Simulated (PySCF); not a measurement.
# SVWN5/def2-SVPD run of C3H6 (cyclopropane)

Aim: the energy change on altering one bond length of C3H6 (cyclopropane) at SVWN5/def2-SVPD, from 2 runs. Input form: a Python script.

The results are computed with PySCF 2.14.0.

1 further run of the same task is left out (set aside as unsound or not needed).

## 1. The structure to begin with

C3H6: 9 atoms, total charge 0, spin state singlet. As SMILES, `C1CC1`. The coordinates come from a PBE0-D4/def2-TZVP relaxation.

Bond lengths: C1–C2 1.497 Å, C1–C3 1.497 Å, C2–C3 1.497 Å, C1–H4 1.083 Å, C1–H5 1.083 Å, C2–H6 1.083 Å, C2–H7 1.083 Å, C3–H8 1.083 Å, C3–H9 1.083 Å. Some angles: C1–C2–C3 60.0°, C2–C1–C3 60.0°, C1–C3–C2 60.0°, C1–C2–H6 118.0°, C1–C2–H7 118.0°, C3–C2–H6 118.0°, C3–C2–H7 118.0°, C2–C1–H4 118.0°, C2–C1–H5 118.0°, C3–C1–H4 118.0°.

## 2. A single-point energy at SVWN5/def2-SVPD

The input, input.xyz:

```xyz
9
C3H6
C     -0.517900     0.019300    -0.686000
C      0.732100     0.469600     0.003900
C     -0.184700    -0.504300     0.676400
H     -1.333400     0.726200    -0.773800
H     -0.419800    -0.654400    -1.528000
H      0.766100     1.482700     0.384900
H      1.679800     0.102000    -0.369100
H      0.140000    -1.533900     0.760300
H     -0.773700    -0.153400     1.514500
```

The input, calc.py:

```python
from pyscf import gto, dft

mol = gto.M(
    atom='input.xyz',
    basis='def2-svpd',
    charge=0,
    max_memory=1860,
    verbose=4,
)

mf = dft.RKS(mol)
mf.xc = 'svwn'
mf.grids.level = 5
mf.conv_tol = 1e-10
mf.kernel()
if not mf.converged:
    mf = mf.newton().run(mf.mo_coeff, mf.mo_occ)

e_final = mf.e_tot
print('E(%s) = %.9f' % ('SVWN5', e_final))
```

Command:

```sh
OMP_NUM_THREADS=1 python calc.py
```

The log of the run:

```text
PySCF version 2.14.0

[INPUT] num. atoms = 9
[INPUT] num. electrons = 24
[INPUT] charge = 0
[INPUT] spin (= nelec alpha-beta = 2S) = 0
[INPUT] symmetry False subgroup None
[INPUT] Mole.unit = angstrom
[INPUT] Symbol           X                Y                Z      unit          X                Y                Z       unit  Magmom
[INPUT]  1 C     -0.517900000000   0.019300000000  -0.686000000000 AA   -0.978689159912   0.036471714204  -1.296352121452 Bohr   0.0
[INPUT]  2 C      0.732100000000   0.469600000000   0.003900000000 AA    1.383468495794   0.887415388096   0.007369931886 Bohr   0.0
[INPUT]  3 C     -0.184700000000  -0.504300000000   0.676400000000 AA   -0.349032415207  -0.952988884618   1.278210750656 Bohr   0.0
[INPUT]  4 H     -1.333400000000   0.726200000000  -0.773800000000 AA   -2.519760814495   1.372319111659  -1.462270075188 Bohr   0.0
[INPUT]  5 H     -0.419800000000  -0.654400000000  -1.528000000000 AA   -0.793307027092  -1.236636775915  -2.887501518335 Bohr   0.0
[INPUT]  6 H      0.766100000000   1.482700000000   0.384900000000 AA    1.447719184029   2.801896924893   0.727355585345 Bohr   0.0
[INPUT]  7 H      1.679800000000   0.102000000000  -0.369100000000 AA    3.174361944044   0.192752064706  -0.697497912577 Bohr   0.0
[INPUT]  8 H      0.140000000000  -1.533900000000   0.760300000000 AA    0.264561657439  -2.898650902470   1.436758772507 Bohr   0.0
[INPUT]  9 H     -0.773700000000  -0.153400000000   1.514500000000 AA   -1.462081102576  -0.289883987508   2.861990215654 Bohr   0.0

nuclear repulsion = 76.0739090393868
number of shells = 48
number of NR pGTOs = 150
number of NR cGTOs = 108
basis = def2-svpd
ecp = {}

******** <class 'pyscf.dft.rks.RKS'> ********
method = RKS
initial guess = minao
damping factor = 0
level_shift factor = 0
DIIS = <class 'pyscf.scf.diis.CDIIS'>
diis_start_cycle = 1
diis_space = 8
diis_damp = 0
SCF conv_tol = 1e-10
SCF conv_tol_grad = None
SCF max_cycles = 50
direct_scf = True
direct_scf_tol = 1e-13
XC library pyscf.dft.libxc version 7.0.0
    S. Lehtola, C. Steigemann, M. J.T. Oliveira, and M. A.L. Marques.,  SoftwareX 7, 1–5 (2018)
XC functionals = svwn
    P. A. M. Dirac.,  Math. Proc. Cambridge Philos. Soc. 26, 376 (1930)
    F. Bloch.,  Z. Phys. 57, 545 (1929)
    S. H. Vosko, L. Wilk, and M. Nusair.,  Can. J. Phys. 58, 1200 (1980)
radial grids:
    Treutler-Ahlrichs [JCP 102, 346 (1995); DOI:10.1063/1.469408] (M4) radial grids

becke partition: Becke, JCP 88, 2547 (1988); DOI:10.1063/1.454033
pruning grids: <function nwchem_prune>
grids dens level: 5
symmetrized grids: False
atomic radii adjust function: <function treutler_atomic_radii_adjust>
small_rho_cutoff = 0
Set gradient conv threshold to 1e-05
Initial guess from minao.
tot grids = 270176
init E= -116.806308774784
  HOMO = -0.363628164556416  LUMO = -0.0157570153117326  gap/eV = 9.46606
cycle= 1 E= -116.633931669412  delta_E= 0.172  |g|= 0.449  |ddm|= 4.18
  HOMO = -0.163914732853075  LUMO = 0.039316628336032  gap/eV = 5.53021
cycle= 2 E= -116.536908755056  delta_E= 0.097  |g|= 0.758  |ddm|= 1.07
  HOMO = -0.266107213093871  LUMO = 0.0145685507875517  gap/eV = 7.63758
cycle= 3 E= -116.692842963755  delta_E= -0.156  |g|= 0.0325  |ddm|= 0.703
  HOMO = -0.266765380552627  LUMO = 0.0133950167830563  gap/eV = 7.62355
cycle= 4 E= -116.693092200319  delta_E= -0.000249  |g|= 0.00535  |ddm|= 0.133
  HOMO = -0.266862214264302  LUMO = 0.013184194710937  gap/eV = 7.62045
cycle= 5 E= -116.69309919212  delta_E= -6.99e-06  |g|= 0.000343  |ddm|= 0.0224
  HOMO = -0.266935857758747  LUMO = 0.0131507788133605  gap/eV = 7.62155
cycle= 6 E= -116.693099225123  delta_E= -3.3e-08  |g|= 3.28e-05  |ddm|= 0.00113
  HOMO = -0.26694597784537  LUMO = 0.0131442726996029  gap/eV = 7.62164
cycle= 7 E= -116.693099225411  delta_E= -2.88e-10  |g|= 1.35e-05  |ddm|= 9.9e-05
  HOMO = -0.266946353128543  LUMO = 0.0131441396986007  gap/eV = 7.62165
cycle= 8 E= -116.693099225456  delta_E= -4.58e-11  |g|= 9.67e-07  |ddm|= 1.69e-05
  HOMO = -0.266946542396905  LUMO = 0.0131440245349403  gap/eV = 7.62165
Extra cycle  E= -116.693099225456  delta_E= 3.98e-13  |g|= 1.62e-06  |ddm|= 3.7e-06
converged SCF energy = -116.693099225456
E(SVWN5) = -116.693099225
```

It took 39 s on 1 thread of Intel Xeon at 2.50GHz (Skylake/Cascade Lake), shared host; peak memory 0.38 GiB.

## 3. The distorted shape

The input, job.py:

```python
from pyscf import gto, dft

mol = gto.M(
    atom='''
C   -0.547326   0.221384  -0.433433
C    0.702674   0.671684   0.256467
C   -0.214126  -0.302216   0.928967
H   -1.362826   0.928284  -0.521233
H   -0.419800  -0.654400  -1.528000
H    0.736674   1.684784   0.637467
H    1.650374   0.304084  -0.116533
H    0.110574  -1.331816   1.012867
H   -0.803126   0.048684   1.767067
''',
    basis='def2-svpd',
    verbose=3,
    spin=0,
    max_memory=1860,
    charge=0,
)

myscf = dft.RKS(mol, xc='svwn')
myscf.grids.level = 5
myscf.conv_tol = 1e-10
myscf.kernel()
if not myscf.converged:
    myscf = myscf.newton().run(myscf.mo_coeff, myscf.mo_occ)

etot = myscf.e_tot
print('Final energy', etot)
```

Command:

```sh
OMP_NUM_THREADS=1 python job.py
```

The log of the run:

```text
converged SCF energy = -116.660042631755
Final energy -116.66004263175519
```

Wall time 43 s (1 thread of Intel Xeon at 2.50GHz (Skylake/Cascade Lake), shared host); peak memory 0.38 GiB.

## 4. What came out

Level: SVWN5/def2-SVPD.

```
                                                         quantity          value
                                        first shape: total energy  -116.69310 Eh
                                       first shape: dipole moment         0.00 D
                                         first shape: HOMO energy       -7.26 eV
                                         first shape: LUMO energy        0.36 eV
                                       first shape: HOMO–LUMO gap        7.62 eV
                                    distorted shape: total energy  -116.66004 Eh
                                   distorted shape: dipole moment         0.24 D
                                     distorted shape: HOMO energy       -7.22 eV
                                     distorted shape: LUMO energy       -0.29 eV
                                   distorted shape: HOMO–LUMO gap        6.93 eV
energy change with the C1–H5 bond stretched from 1.083 to 1.408 Å       0.900 eV
```

In words: With the C1–H5 bond stretched from 1.083 to 1.408 Å the energy rises by 0.90 eV (86.8 kJ/mol). The first shape isn't relaxed at this level, so the change isn't measured from a minimum. Mulliken charges (first shape) run from -0.23 on H7 to +0.46 on C1; in a basis this large or diffuse they mean little. Mulliken charges (distorted shape) run from -0.27 on H4 to +0.43 on C2; in a basis this large or diffuse they mean little.
